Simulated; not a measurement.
**AlH₃+ (doublet): one geometry, many settings at angle H2–Al1–H3 = 88.5°**

Aim: run AlH₃+ (doublet) at one geometry under a spread of methods and options, and see what each costs and gives.

Computed with an electronic-structure code, Gaussian basis. Level: the settings change from run to run.

11 further runs of the same task are left out: 4 for a known fault of the program, 5 that didn't finish, 2 set aside as unsound or not needed.

## (1) The system

The geometry derives from a PBE0/def2-TZVP stationary point (not a proven minimum). One angle is set to the value named; bond lengths are kept.

4 atoms, charge 1, spin multiplicity 2.

Atoms are counted from 1 here; the program's logs count them from 0.

Bond lengths: Al1–H2 1.560 Å, Al1–H3 1.560 Å. Angles: H2–Al1–H3 88.5°.

As a file:

```xyz
4
charge 1, multiplicity 2
Al    0.0000   -0.0066    0.0000
H     0.0000    1.1111   -1.0888
H     0.0000    1.1111    1.0888
H     0.0000   -2.0458    0.0000
```

## (2) MRCISD+Q(relaxed)(3,4)/def2-SVP

The input, in.yaml:

```yaml
crystal:
  periodic: [false, false, false]
  atoms:
    - {symbol: Al, position_ang: [0.000000, -0.006592, 0.000000]}
    - {symbol: H, position_ang: [0.000000, 1.111112, -1.088819]}
    - {symbol: H, position_ang: [0.000000, 1.111112, 1.088819]}
    - {symbol: H, position_ang: [0.000000, -2.045764, 0.000000]}
basis:
  gaussian: {orbitals: def2-SVP}
total_charge: 1
magnetization: {spin_polarized: false, initial_magnetization: 1}
correlation: {method: fic_mrcisd_q_relaxed, electrons: outside_noble_gas, active_space: {window: {electrons: 3, orbitals: 4}, states: [{multiplicity: 2, weights: [1, 1, 1, 1]}, {multiplicity: 4, weights: [1]}], root: 2}}
```

Command:

```console
$ dft run in.yaml --threads 1 --pin off --events-out ev --progress --plain --max-ram 2393MiB
```

The program printed, cut to the lines that bear on the results:

```text
Functional definition: HF
  name "HF"
  cite "Fock, Z. Phys. 61, 126 (1930) doi:10.1007/BF01340294"
  parent pbe
[...]
537 factors; integrals over basis functions are off by at most 1.8e-7 eV
[...]
mean field -6615.88394647 eV, -243.1292506254 hartree, gradient 8.1e-7 eV, S^2 0.750000; 5 other end points of the search recorded, 0 dependent functions left out
reference -6615.88394647 eV, -243.1292506254 hartree; 8, 7 occupied and 25, 26 virtual orbitals, 537 factors
state -6616.29453222 eV, -243.1443393735 hartree
state -6615.44934676 eV, -243.1132793809 hartree
state -6611.57758428 eV, -242.9709947341 hartree
state -6611.34429235 eV, -242.9624214138 hartree
contracted CI cycle   1: correlation 0.00000000 eV, 0.0000000000 hartree, residual 9.51e0 eV
contracted CI cycle   2: correlation -1.82856517 eV, -0.0671985306 hartree, residual 2.06e0 eV
contracted CI cycle   3: correlation -1.93889592 eV, -0.0712531109 hartree, residual 1.02e0 eV
contracted CI cycle   4: correlation -1.96941653 eV, -0.0723747227 hartree, residual 5.52e-1 eV
contracted CI cycle   5: correlation -1.98382670 eV, -0.0729042865 hartree, residual 4.42e-1 eV
contracted CI cycle   6: correlation -1.99137125 eV, -0.0731815437 hartree, residual 2.78e-1 eV
contracted CI cycle   7: correlation -1.99520779 eV, -0.0733225340 hartree, residual 2.20e-1 eV
contracted CI cycle   8: correlation -1.99680500 eV, -0.0733812304 hartree, residual 1.08e-1 eV
[...]
state -6612.53334721 eV, -243.0061183737 hartree
contracted CI cycle   1: correlation 0.00000000 eV, 0.0000000000 hartree, residual 8.86e0 eV
contracted CI cycle   2: correlation -1.85028960 eV, -0.0679968888 hartree, residual 1.81e0 eV
contracted CI cycle   3: correlation -1.94608121 eV, -0.0715171653 hartree, residual 6.26e-1 eV
contracted CI cycle   4: correlation -1.96048020 eV, -0.0720463185 hartree, residual 2.94e-1 eV
contracted CI cycle   5: correlation -1.96257585 eV, -0.0721233321 hartree, residual 9.55e-2 eV
contracted CI cycle   6: correlation -1.96285272 eV, -0.0721335072 hartree, residual 3.75e-2 eV
contracted CI cycle   7: correlation -1.96289825 eV, -0.0721351802 hartree, residual 1.74e-2 eV
contracted CI cycle   8: correlation -1.96290641 eV, -0.0721354802 hartree, residual 6.43e-3 eV
contracted CI cycle   9: correlation -1.96290741 eV, -0.0721355167 hartree, residual 1.92e-3 eV
contracted CI cycle  10: correlation -1.96290750 eV, -0.0721355202 hartree, residual 5.93e-4 eV
state -6612.53334721 eV, -243.0061183737 hartree; corrected -6614.66610781 eV, -243.0844958804 hartree
state -6616.29453222 eV, -243.1443393735 hartree; corrected -6618.45519045 eV, -243.2237420990 hartree
state -6615.44934676 eV, -243.1132793809 hartree; corrected -6618.40591836 eV, -243.2219313831 hartree
state -6611.57758428 eV, -242.9709947341 hartree; corrected -6613.76411792 eV, -243.0513483632 hartree
state -6611.34429235 eV, -242.9624214138 hartree; corrected -6613.97857071 eV, -243.0592293580 hartree
state -6612.57136645 eV, -243.0075155552 hartree; corrected -6614.68860864 eV, -243.0853227706 hartree
Total energy: -6613.76411792 eV, -243.0513483632 hartree
```

Wall time 8 s (1 thread of Arm Neoverse N1, shared host).

From the report: 12 determinants; active occupations (of the averaged states) 1.18, 1.15, 0.40, 0.27.

## (3) CASCI(1,3)/6-31G*

The input, in.yaml:

```yaml
crystal:
  periodic: [false, false, false]
  atoms:
    - {symbol: Al, position_ang: [0.000000, -0.006592, 0.000000]}
    - {symbol: H, position_ang: [0.000000, 1.111112, -1.088819]}
    - {symbol: H, position_ang: [0.000000, 1.111112, 1.088819]}
    - {symbol: H, position_ang: [0.000000, -2.045764, 0.000000]}
basis:
  gaussian: {orbitals: "6-31G*"}
total_charge: 1
magnetization: {spin_polarized: false, initial_magnetization: 1}
correlation: {active_space: {window: {electrons: 1, orbitals: 3}, fixed_orbitals: true, states: [{multiplicity: 2, weights: [1, 1]}], root: 1}}
```

Launched as before.

The program printed:

```text
Functional definition: HF
  name "HF"
  cite "Fock, Z. Phys. 61, 126 (1930) doi:10.1007/BF01340294"
  parent pbe
  exchange = exact_x
  correlation = 0
448 factors; integrals over basis functions are off by at most 1.8e-7 eV
mean field evaluation 1: about -6616.0618 eV, gradient 1.1e1 eV
mean field evaluation 2: about -6616.0667 eV, gradient 1.1e1 eV
mean field evaluation 4: about -6616.3384 eV, gradient 1.2e1 eV
mean field evaluation 8: about -6617.4720 eV, gradient 1.5e-1 eV
mean field evaluation 16: about -6617.4907 eV, gradient 1.6e-2 eV
mean field evaluation 32: about -6617.4711 eV, gradient 5.0e-1 eV
mean field -6617.51378952 eV, -243.1891462529 hartree, gradient 1.3e-6 eV, S^2 0.750000; 5 other end points of the search recorded, 0 dependent functions left out
reference -6617.51378952 eV, -243.1891462529 hartree; 8, 7 occupied and 17, 18 virtual orbitals, 448 factors
state -6617.51378952 eV, -243.1891462529 hartree
state -6606.74739210 eV, -242.7934884453 hartree
Total energy: -6606.74739210 eV, -242.7934884453 hartree
```

It took 0.39 s on 1 thread of Arm Neoverse N1, shared host.

From the report: 2 determinants; active occupations (of the averaged states) 0.50, 0.50, 0.00.

## (4) HF/6-31++G**

The input, in.yaml:

```yaml
crystal:
  periodic: [false, false, false]
  atoms:
    - {symbol: Al, position_ang: [0.000000, -0.006592, 0.000000]}
    - {symbol: H, position_ang: [0.000000, 1.111112, -1.088819]}
    - {symbol: H, position_ang: [0.000000, 1.111112, 1.088819]}
    - {symbol: H, position_ang: [0.000000, -2.045764, 0.000000]}
basis:
  gaussian: {orbitals: "6-31++G**"}
total_charge: 1
magnetization: {spin_polarized: true, initial_magnetization: 1}
hamiltonian: {xc: hf}
scf: {lower_state_search: full}
output: {orbitals: {seedname: orbitals}}
```

The command is unchanged.

The program printed, cut to the lines that bear on the results:

```text
Functional definition: HF
  name "HF"
  cite "Fock, Z. Phys. 61, 126 (1930) doi:10.1007/BF01340294"
  parent pbe
[...]
350 factors; integrals over basis functions are off by at most 1.3e-3 eV
[...]
mean field -6617.90774891 eV, -243.2036239934 hartree, gradient 1.9e-6 eV, S^2 0.875081; 9 other end points of the search recorded, 0 dependent functions left out
reference -6617.90774891 eV, -243.2036239934 hartree; 8, 7 occupied and 33, 34 virtual orbitals, 350 factors
Total energy: -6617.90774891 eV, -243.2036239934 hartree
```

Run time: 1.3 s. Hardware: 1 thread of Arm Neoverse N1, shared host.

From the report: ⟨S²⟩ of the determinant 0.875 (pure doublet: 0.75).

## (5) BCCD on ROHF/aug-cc-pVDZ

The input, in.yaml:

```yaml
crystal:
  periodic: [false, false, false]
  atoms:
    - {symbol: Al, position_ang: [0.000000, -0.006592, 0.000000]}
    - {symbol: H, position_ang: [0.000000, 1.111112, -1.088819]}
    - {symbol: H, position_ang: [0.000000, 1.111112, 1.088819]}
    - {symbol: H, position_ang: [0.000000, -2.045764, 0.000000]}
basis:
  gaussian: {orbitals: aug-cc-pVDZ}
total_charge: 1
magnetization: {spin_polarized: false, initial_magnetization: 1}
hamiltonian: {pseudopotentials: {relativity: none}}
correlation: {method: bccd, electrons: outside_noble_gas}
output: {forces: true}
```

Launched as before.

The program printed, cut to the lines that bear on the results:

```text
Functional definition: HF
  name "HF"
  cite "Fock, Z. Phys. 61, 126 (1930) doi:10.1007/BF01340294"
  parent pbe
[...]
522 factors; integrals over basis functions are off by at most 5.6e-4 eV
[...]
mean field -6618.07880958 eV, -243.2099103569 hartree, gradient 1.1e-6 eV, S^2 0.750000; 7 other end points of the search recorded, 0 dependent functions left out
[...]
determinant -6618.07880958 eV, -243.2099103569 hartree, with singles and doubles -6620.31851160 eV, -243.2922178882 hartree
determinant -6618.03606417 eV, -243.2083394923 hartree, with singles and doubles -6620.70573246 eV, -243.3064479925 hartree
determinant -6618.00457968 eV, -243.2071824587 hartree, with singles and doubles -6620.73787565 eV, -243.3076292326 hartree
determinant -6617.47470901 eV, -243.1877100705 hartree, with singles and doubles -6620.47017361 eV, -243.2977913643 hartree
[...]
5 core orbitals not correlated: weight in the atoms' cores, before any rotation towards them, 1.000 or more for the frozen orbitals, at most 0.000 for the correlated occupied ones
reference -6618.00457968 eV, -243.2071824587 hartree; 3, 2 occupied and 46, 47 virtual orbitals, 522 factors
second order -1.82452066 eV of doubles, -0.15806501 eV of singles
cycle   1  -2.69937558 eV  change   -7.2e-3 eV  update   4.9e-3
[...]
cycle  12  -2.69474986 eV  change   -8.9e-9 eV  update   4.4e-7
[...]
Total energy: -6620.69932954 eV, -243.3062126894 hartree
Atom 0 at     0.000000    -0.006592     0.000000 Å, force    -0.000000    -6.010296    -0.000000 eV/Å
Atom 1 at     0.000000     1.111112    -1.088819 Å, force     0.000000     1.550418    -0.802632 eV/Å
Atom 2 at     0.000000     1.111112     1.088819 Å, force     0.000000     1.550418     0.802632 eV/Å
Atom 3 at     0.000000    -2.045764     0.000000 Å, force     0.000000     2.909461     0.000000 eV/Å
Dipole moment:     0.000000     0.271586     0.000000 e Å
```

Run time: 14 s. Hardware: 1 thread of Arm Neoverse N1, shared host.

From the report: correlation -2.6947 eV; largest double amplitude 0.12.

## (6) CCSD on ROHF/aug-cc-pVDZ

in.yaml, as its differences from that of step 5:

```diff
@@ -11,4 +11,2 @@
 magnetization: {spin_polarized: false, initial_magnetization: 1}
-hamiltonian: {pseudopotentials: {relativity: none}}
-correlation: {method: bccd, electrons: outside_noble_gas}
-output: {forces: true}
+correlation: {method: ccsd, electrons: outside_noble_gas}
```

The command is unchanged.

The program printed, cut to the lines that bear on the results:

```text
Functional definition: HF
  name "HF"
  cite "Fock, Z. Phys. 61, 126 (1930) doi:10.1007/BF01340294"
  parent pbe
[...]
522 factors; integrals over basis functions are off by at most 5.6e-4 eV
[...]
mean field -6618.07880958 eV, -243.2099103569 hartree, gradient 1.1e-6 eV, S^2 0.750000; 7 other end points of the search recorded, 0 dependent functions left out
[...]
determinant -6618.07880958 eV, -243.2099103569 hartree, with singles and doubles -6620.31851160 eV, -243.2922178882 hartree
determinant -6618.03606417 eV, -243.2083394923 hartree, with singles and doubles -6620.70573246 eV, -243.3064479925 hartree
determinant -6618.00457968 eV, -243.2071824587 hartree, with singles and doubles -6620.73787565 eV, -243.3076292326 hartree
determinant -6617.47470901 eV, -243.1877100705 hartree, with singles and doubles -6620.47017361 eV, -243.2977913643 hartree
[...]
determinant -6618.07880958 eV, -243.2099103569 hartree, with singles and doubles -6620.30804466 eV, -243.2918332352 hartree
determinant -6618.03606417 eV, -243.2083394923 hartree, with singles and doubles -6620.69075482 eV, -243.3058975743 hartree
determinant -6618.00457968 eV, -243.2071824587 hartree, with singles and doubles -6620.69672080 eV, -243.3061168201 hartree
determinant -6617.47470901 eV, -243.1877100705 hartree, with singles and doubles -6620.31362079 eV, -243.2920381542 hartree
5 core orbitals not correlated: weight in the atoms' cores, before any rotation towards them, 1.000 or more for the frozen orbitals, at most 0.000 for the correlated occupied ones
reference -6618.00457968 eV, -243.2071824587 hartree; 3, 2 occupied and 46, 47 virtual orbitals, 522 factors
second order -1.82452066 eV of doubles, -0.15806501 eV of singles
cycle   1  -2.69213228 eV  change    8.8e-6 eV  update   3.8e-6
[...]
cycle   3  -2.69212336 eV  change    1.4e-6 eV  update   1.0e-6
Total energy: -6620.69670304 eV, -243.3061161672 hartree
```

Run time: 9 s. Hardware: 1 thread of Arm Neoverse N1, shared host.

From the report: correlation -2.6921 eV; T1 0.034; largest double amplitude 0.12.

(Part 1 of 2 ends here.)
